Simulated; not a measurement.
# O₂ (triplet): correlated methods under varied settings at distance O1–O2 = 1.421 Å, part 2 of 2

Gaussian basis; the settings change from run to run. Earlier steps stand in the parts before.

## Step 8: BCCD(T) on ROHF/aug-cc-pVDZ

Input file in.yaml:

```yaml
crystal:
  periodic: [false, false, false]
  atoms:
    - {symbol: O, position_ang: [0.000000, 0.000000, 0.000000]}
    - {symbol: O, position_ang: [0.000000, 0.000000, 1.421000]}
basis:
  gaussian: {orbitals: aug-cc-pVDZ}
magnetization: {spin_polarized: false, initial_magnetization: 2}
correlation: {method: bccd_t, electrons: outside_noble_gas}
accuracy: high
```

On the command line:

```sh
dft run in.yaml --threads 1 --pin off --events-out ev --progress --plain --max-ram 2393MiB
```

The program printed:

```text
Functional definition: HF
  name "HF"
  cite "Fock, Z. Phys. 61, 126 (1930) doi:10.1007/BF01340294"
  parent pbe
  exchange = exact_x
  correlation = 0
814 factors; integrals over basis functions are off by at most 2.2e-9 eV
mean field evaluation 1: about -4068.6362 eV, gradient 1.3e1 eV
mean field evaluation 2: about -4068.6370 eV, gradient 1.3e1 eV
mean field evaluation 4: about -4069.1060 eV, gradient 5.8e-1 eV
mean field evaluation 8: about -4069.1077 eV, gradient 1.0e-4 eV
mean field evaluation 16: about -4069.1077 eV, gradient 2.0e-5 eV
mean field evaluation 32: about -4070.1170 eV, gradient 1.9e-1 eV
mean field evaluation 64: about -4069.1039 eV, gradient 5.6e-1 eV
mean field evaluation 96: about -4070.1170 eV, gradient 3.5e-2 eV
mean field evaluation 128: about -4068.6206 eV, gradient 9.3e-1 eV
mean field evaluation 160: about -4068.6252 eV, gradient 1.6e-2 eV
mean field -4070.11806749 eV, -149.5740801551 hartree, gradient 2.9e-8 eV, S^2 2.000000; 8 other end points of the search recorded, 0 dependent functions left out
mean field evaluation 192: about -4070.4621 eV, gradient 1.8e-4 eV
determinant -4070.11806749 eV, -149.5740801551 hartree, with singles and doubles -4080.78862637 eV, -149.9662159613 hartree
determinant -4069.10766725 eV, -149.5369486313 hartree, with singles and doubles -4080.77952337 eV, -149.9658814323 hartree
determinant -4068.62519777 eV, -149.5192182047 hartree, with singles and doubles -4077.68100573 eV, -149.8520130092 hartree
determinant -4070.11806749 eV, -149.5740801551 hartree, with singles and doubles -4080.82394103 eV, -149.9675137510 hartree
determinant -4069.10766725 eV, -149.5369486313 hartree, with singles and doubles -4080.78468505 eV, -149.9660711203 hartree
determinant -4070.11806749 eV, -149.5740801551 hartree, with singles and doubles -4080.85037841 eV, -149.9684853069 hartree
determinant -4069.10766725 eV, -149.5369486313 hartree, with singles and doubles -4080.78465796 eV, -149.9660701247 hartree
2 core orbitals not correlated: weight in the atoms' cores, before any rotation towards them, 1.000 or more for the frozen orbitals, at most 0.000 for the correlated occupied ones
reference -4069.10766725 eV, -149.5369486313 hartree; 7, 5 occupied and 37, 39 virtual orbitals, 814 factors
second order -12.48905096 eV of doubles, -0.41941716 eV of singles
cycle   1  -11.67821600 eV  change   -1.2e-3 eV  update   3.2e-3
cycle   2  -11.68144666 eV  change   -3.2e-3 eV  update   1.4e-3
cycle   3  -11.67874044 eV  change    2.7e-3 eV  update   5.7e-4
cycle   4  -11.67951241 eV  change   -7.7e-4 eV  update   1.7e-4
cycle   5  -11.67927109 eV  change    2.4e-4 eV  update   6.5e-5
cycle   6  -11.67928064 eV  change   -9.5e-6 eV  update   2.4e-5
cycle   7  -11.67925407 eV  change    2.7e-5 eV  update   8.1e-6
cycle   8  -11.67925471 eV  change   -6.4e-7 eV  update   2.3e-6
cycle   9  -11.67925417 eV  change    5.4e-7 eV  update   7.8e-7
cycle  10  -11.67925435 eV  change   -1.9e-7 eV  update   2.5e-7
cycle  11  -11.67925429 eV  change    6.5e-8 eV  update   7.9e-8
cycle  12  -11.67925416 eV  change    1.2e-7 eV  update   3.9e-8
cycle  13  -11.67925420 eV  change   -3.7e-8 eV  update   1.0e-7
cycle  14  -11.67925414 eV  change    6.0e-8 eV  update   3.5e-8
cycle  15  -11.67925417 eV  change   -3.3e-8 eV  update   1.3e-8
cycle  16  -11.67925417 eV  change    3.9e-9 eV  update   4.2e-9
cycle  17  -11.67925417 eV  change   -3.1e-9 eV  update   1.3e-9
cycle  18  -11.67925417 eV  change   6.7e-10 eV  update  3.9e-10
perturbative correction -0.58504304 eV, -0.0214999353 hartree
WARN: these amplitudes may be one of several solutions (largest doubles amplitude 0.12, level shift 2.17 eV)
Total energy: -4081.37196447 eV, -149.9876532409 hartree
```

It took 8 s on 1 thread of Arm Neoverse V1, shared host.

From the report: correlation -12.2643 eV; largest double amplitude 0.12. The report flags that the cluster equations may have other roots.

## Step 9: CCSD on ROHF/6-31G*

Input file in.yaml:

```yaml
crystal:
  periodic: [false, false, false]
  atoms:
    - {symbol: O, position_ang: [0.000000, 0.000000, 0.000000]}
    - {symbol: O, position_ang: [0.000000, 0.000000, 1.421000]}
basis:
  gaussian: {orbitals: "6-31G*"}
magnetization: {spin_polarized: false, initial_magnetization: 2}
correlation: {method: ccsd, electrons: all}
scf: {lower_state_search: off}
```

The command is unchanged.

The program printed:

```text
Functional definition: HF
  name "HF"
  cite "Fock, Z. Phys. 61, 126 (1930) doi:10.1007/BF01340294"
  parent pbe
  exchange = exact_x
  correlation = 0
these checks for a lower state are left out or cut short: stability, starts, cluster_reference, orbital_swaps, neighbouring_geometries, increment
254 factors; integrals over basis functions are off by at most 8.2e-4 eV
mean field evaluation 1: about -4068.0135 eV, gradient 1.3e1 eV
mean field evaluation 2: about -4068.0159 eV, gradient 1.3e1 eV
mean field evaluation 4: about -4068.4511 eV, gradient 4.6e-1 eV
mean field evaluation 8: about -4068.4520 eV, gradient 1.1e-4 eV
mean field evaluation 16: about -4068.4520 eV, gradient 1.2e-5 eV
mean field -4068.45195338 eV, -149.5128515908 hartree, gradient 1.4e-6 eV, S^2 2.000000; 0 other end points of the search recorded, 0 dependent functions left out
reference -4068.45195338 eV, -149.5128515908 hartree; 9, 7 occupied and 21, 23 virtual orbitals, 254 factors
second order -11.76975620 eV of doubles, -0.38000302 eV of singles
cycle   1  -10.44084910 eV  change    6.4e-1 eV  update   8.5e-2
cycle   2  -10.86463973 eV  change   -4.2e-1 eV  update   2.7e-2
cycle   3  -10.95139483 eV  change   -8.7e-2 eV  update   1.1e-2
cycle   4  -10.95937457 eV  change   -8.0e-3 eV  update   3.6e-3
cycle   5  -10.95913291 eV  change    2.4e-4 eV  update   1.3e-3
cycle   6  -10.95917303 eV  change   -4.0e-5 eV  update   4.4e-4
cycle   7  -10.95955305 eV  change   -3.8e-4 eV  update   1.4e-4
cycle   8  -10.95941472 eV  change    1.4e-4 eV  update   4.1e-5
cycle   9  -10.95943913 eV  change   -2.4e-5 eV  update   1.3e-5
cycle  10  -10.95944465 eV  change   -5.5e-6 eV  update   4.0e-6
WARN: these amplitudes may be one of several solutions (largest doubles amplitude 0.14, level shift 3.47 eV)
Total energy: -4079.41139802 eV, -149.9156037531 hartree
Checks for a lower state left out: stability, starts, cluster_reference, orbital_swaps, neighbouring_geometries, increment
```

It took 0.36 s on 1 thread of Arm Neoverse V1, shared host.

From the report: correlation -10.9594 eV; T1 0.015; largest double amplitude 0.14. The report flags that the cluster equations may have other roots.

## Step 10: BCCD on ROHF/6-31G

Input file in.yaml:

```yaml
crystal:
  periodic: [false, false, false]
  atoms:
    - {symbol: O, position_ang: [0.000000, 0.000000, 0.000000]}
    - {symbol: O, position_ang: [0.000000, 0.000000, 1.421000]}
basis:
  gaussian: {orbitals: 6-31G}
magnetization: {spin_polarized: false, initial_magnetization: 2}
correlation: {method: bccd, electrons: outside_noble_gas, diis_vectors: 1}
output: {forces: true}
```

Launched as before.

The program printed:

```text
Functional definition: HF
  name "HF"
  cite "Fock, Z. Phys. 61, 126 (1930) doi:10.1007/BF01340294"
  parent pbe
  exchange = exact_x
  correlation = 0
153 factors; integrals over basis functions are off by at most 9.9e-5 eV
mean field evaluation 1: about -4066.9794 eV, gradient 1.0e1 eV
mean field evaluation 2: about -4066.9912 eV, gradient 1.0e1 eV
mean field evaluation 4: about -4067.3368 eV, gradient 4.4e-1 eV
mean field evaluation 8: about -4067.3380 eV, gradient 8.9e-4 eV
mean field evaluation 16: about -4067.7099 eV, gradient 2.3e0 eV
mean field evaluation 32: about -4067.4475 eV, gradient 4.1e-2 eV
mean field evaluation 64: about -4066.9756 eV, gradient 9.7e-7 eV
mean field evaluation 96: about -4068.4311 eV, gradient 3.0e-4 eV
mean field evaluation 128: about -4066.9756 eV, gradient 2.0e-4 eV
mean field evaluation 160: about -4063.9042 eV, gradient 9.8e-4 eV
mean field -4068.43109499 eV, -149.5120850591 hartree, gradient 3.0e-6 eV, S^2 2.000000; 8 other end points of the search recorded, 0 dependent functions left out
mean field evaluation 192: about -4068.5956 eV, gradient 5.4e-1 eV
determinant -4068.43109499 eV, -149.5120850591 hartree, with singles and doubles -4075.41843346 eV, -149.7688650118 hartree
determinant -4067.33803730 eV, -149.4719159301 hartree, with singles and doubles -4075.32631516 eV, -149.7654797266 hartree
determinant -4066.97556042 eV, -149.4585951504 hartree, with singles and doubles -4072.15754805 eV, -149.6490296835 hartree
determinant -4068.43109499 eV, -149.5120850591 hartree, with singles and doubles -4075.46246355 eV, -149.7704830876 hartree
determinant -4067.33803730 eV, -149.4719159301 hartree, with singles and doubles -4075.32664798 eV, -149.7654919576 hartree
2 core orbitals not correlated: weight in the atoms' cores, before any rotation towards them, 1.000 or more for the frozen orbitals, at most 0.000 for the correlated occupied ones
reference -4067.33803730 eV, -149.4719159301 hartree; 7, 5 occupied and 9, 11 virtual orbitals, 153 factors
second order -9.05726237 eV of doubles, -0.32774043 eV of singles
cycle   1  -7.98479985 eV  change    3.8e-3 eV  update   3.7e-3
cycle   2  -7.98669990 eV  change   -1.9e-3 eV  update   1.3e-3
cycle   3  -7.98601878 eV  change    6.8e-4 eV  update   6.4e-4
cycle   4  -7.98609656 eV  change   -7.8e-5 eV  update   1.8e-4
cycle   5  -7.98592373 eV  change    1.7e-4 eV  update   1.1e-4
cycle   6  -7.98595868 eV  change   -3.5e-5 eV  update   4.0e-5
cycle   7  -7.98592669 eV  change    3.2e-5 eV  update   2.1e-5
cycle   8  -7.98593026 eV  change   -3.6e-6 eV  update   9.7e-6
cycle   9  -7.98592010 eV  change    1.0e-5 eV  update   5.7e-6
cycle  10  -7.98592240 eV  change   -2.3e-6 eV  update   2.9e-6
cycle  11  -7.98592115 eV  change    1.2e-6 eV  update   1.9e-6
cycle  12  -7.98592266 eV  change   -1.5e-6 eV  update   1.1e-6
cycle  13  -7.98592333 eV  change   -6.6e-7 eV  update   7.1e-7
WARN: these amplitudes may be one of several solutions (largest doubles amplitude 0.15, level shift 4.02 eV)
the calculation of the forces begins
Total energy: -4075.32396063 eV, -149.7653931994 hartree
Atom 0 at     0.000000     0.000000     0.000000 Å, force     0.000000    -0.000000     5.123919 eV/Å
Atom 1 at     0.000000     0.000000     1.421000 Å, force    -0.000000     0.000000    -5.123919 eV/Å
Dipole moment:    -0.000000    -0.000000    -0.000000 e Å
```

Run time: 0.88 s. Hardware: 1 thread of Arm Neoverse V1, shared host.

From the report: correlation -7.9859 eV; largest double amplitude 0.15. The report flags that the cluster equations may have other roots.

## Step 11: The runs in one table

Where basis and cores are those of an earlier FCI/6-31G run (-4075.8088 eV), and the state is the same kind, the miss against it is given. † marks a result that the program doubts.

| level | correlated | functions | energy (eV) | from FCI (meV) | time |
| --- | --- | --- | --- | --- | --- |
| NEVPT4(SD)(2,5)/6-31G † | outside noble gas | 18 | -4074.4867 | 1322.1 | 0.9 s |
| NEVPT4(SD)(4,4)/cc-pVDZ | outside noble gas | 28 | -4079.3762 |  | 0.51 s |
| BCCD/def2-SVPD (beside a point charge, on PBE orbitals) † | outside noble gas | 46 | -4076.5984 |  | 1.5 s |
| CCSD on ROHF/6-31++G** † | outside noble gas | 38 | -4079.5623 |  | 2.2 s |
| BCCD(T) on ROHF/def2-mTZVP † | valence | 48 | -4082.4230 |  | 9 s |
| CCSD on ROHF/STO-3G † | outside noble gas | 10 | -4019.9535 |  | 0.36 s |
| BCCD(T) on ROHF/aug-cc-pVDZ † | outside noble gas | 46 | -4081.3720 |  | 8 s |
| CCSD on ROHF/6-31G* † | all | 30 | -4079.4114 |  | 0.36 s |
| BCCD on ROHF/6-31G † | outside noble gas | 18 | -4075.3240 | 484.8 | 0.88 s |

## Step 12: Summary of results

This closing draws on all 2 parts.

| quantity | value |
| --- | --- |
| runs | 9 |
| quickest | CCSD on ROHF/STO-3G †, 0.36 s |
| slowest | BCCD(T) on ROHF/def2-mTZVP †, 9 s |

**Reading.** Total energies in different bases, with other cores or another treatment of relativity can't be set against each other. BCCD(T) on ROHF/def2-mTZVP † took 25 times as long as CCSD on ROHF/STO-3G †; the jobs differ in more than the method. Among the correlated runs with a miss given, it spans +485 to +1322 meV.
